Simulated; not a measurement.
**SiH2Cl (doublet): trial inputs and their diagnosis at distance Cl1–H2 along a hydrogen transfer = 1.189 Å**

2 inputs are run for SiH2Cl (doublet) as typed; the log has to tell whether the result can be used and what must change.

Method: the settings change from run to run; program: unnamed code, Gaussian basis.

9 further runs of the same task are left out: 8 that didn't finish, 1 set aside as unsound or not needed.

## (1) The geometry

The geometry derives from fragments relaxed apart (PBE0/def2-TZVP) and kept rigid, so it is no stationary point. A hydrogen atom is moved between rigid fragments.

4 atoms, charge 0, spin multiplicity 2.

Atoms are counted from 1 here; the program's logs count them from 0.

Bond lengths: Cl1–H2 1.189 Å, Si3–H4 1.532 Å.

Geometry (Å):

```xyz
4
ClH2Si
Cl   -1.41704    0.02275    0.00000
H    -0.22804    0.02275    0.00000
Si    1.72096    0.02275    0.00000
H     2.11739   -1.45677    0.00000
```

## (2) Input 1

The input, in.yaml:

```yaml
crystal:
  periodic: [false, false, false]
  atoms:
    - {symbol: Cl, position_ang: [-1.417041, 0.022748, 0.000000]}
    - {symbol: H, position_ang: [-0.228041, 0.022748, 0.000000]}
    - {symbol: Si, position_ang: [1.720959, 0.022748, 0.000000]}
    - {symbol: H, position_ang: [2.117394, -1.456765, 0.000000]}
basis:
  gaussian: {orbitals: cc-pVDZ}
magnetization: {spin_polarized: false, initial_magnetization: 1}
correlation: {method: sc_nevpt2, electrons: valence, active_space: {window: {electrons: 3, orbitals: 3}, states: [{multiplicity: 2, weights: [0]}]}}
accuracy: high
```

Launch:

```console
dft run in.yaml --threads 1 --pin off --events-out ev --progress --plain --max-ram 2393MiB
```

What it wrote:

```text
Error: set 0 asks for 1 states and needs as many positive weights; it has [0.0]
```

Wall time 0.03 s (1 thread of Arm Neoverse V1, shared host).

Diagnosis: The run was refused. The list of states asked for (weights, spin or count) can't be met. Fix: mend what the message names.

## (3) Input 2

The input, in.yaml:

```yaml
crystal:
  periodic: [false, false, false]
  atoms:
    - {symbol: Cl, position_ang: [-1.417041, 0.022748, 0.000000]}
    - {symbol: H, position_ang: [-0.228041, 0.022748, 0.000000]}
    - {symbol: Si, position_ang: [1.720959, 0.022748, 0.000000]}
    - {symbol: H, position_ang: [2.117394, -1.456765, 0.000000]}
basis:
  gaussian: {orbitals: "6-31++G**"}
magnetization: {spin_polarized: false, initial_magnetization: 1}
correlation: {active_space: {window: {electrons: 2, orbitals: 1}}}
scf: {lower_state_search: light}
```

The command is unchanged.

What it wrote:

```text
Functional definition: HF
  name "HF"
  cite "Fock, Z. Phys. 61, 126 (1930) doi:10.1007/BF01340294"
  parent pbe
  exchange = exact_x
  correlation = 0
500 factors; integrals over basis functions are off by at most 1.4e-3 eV
mean field evaluation 1: about -20392.5427 eV, gradient 1.2e1 eV
mean field evaluation 2: about -20392.5543 eV, gradient 1.2e1 eV
mean field evaluation 4: about -20393.4230 eV, gradient 1.3e0 eV
mean field evaluation 8: about -20393.4357 eV, gradient 9.9e-4 eV
mean field evaluation 16: about -20393.4370 eV, gradient 4.0e-2 eV
mean field evaluation 32: about -20393.4330 eV, gradient 6.0e-1 eV
mean field evaluation 64: about -20393.4534 eV, gradient 7.1e-1 eV
mean field -20393.46293543 eV, -749.4459396914 hartree, gradient 7.9e-6 eV, S^2 0.750000; 6 other end points of the search recorded, 0 dependent functions left out
reference -20393.46293543 eV, -749.4459396914 hartree; 17, 16 occupied and 41, 42 virtual orbitals, 500 factors
Error: 2 electrons in 1 orbitals form no window around the highest filled level of the reference
```

Run time: 1.4 s. Hardware: 1 thread of Arm Neoverse V1, shared host.

Diagnosis: The run stopped with an error. The active window can't be built from these electrons and orbitals. Fix: choose counts that fit the spin, the electrons and the basis.

## (4) How the runs ended

```tsv
input	level	ended	cause	time
1	NEVPT2(3,3)/cc-pVDZ	refused	the list of states asked for (weights, spin or count) can't be met	0.03 s
2	CASSCF(2,1)/6-31++G**	stopped by an error	the active window can't be built from these electrons and orbitals	1.4 s
```

1 refused, 1 stopped by an error.
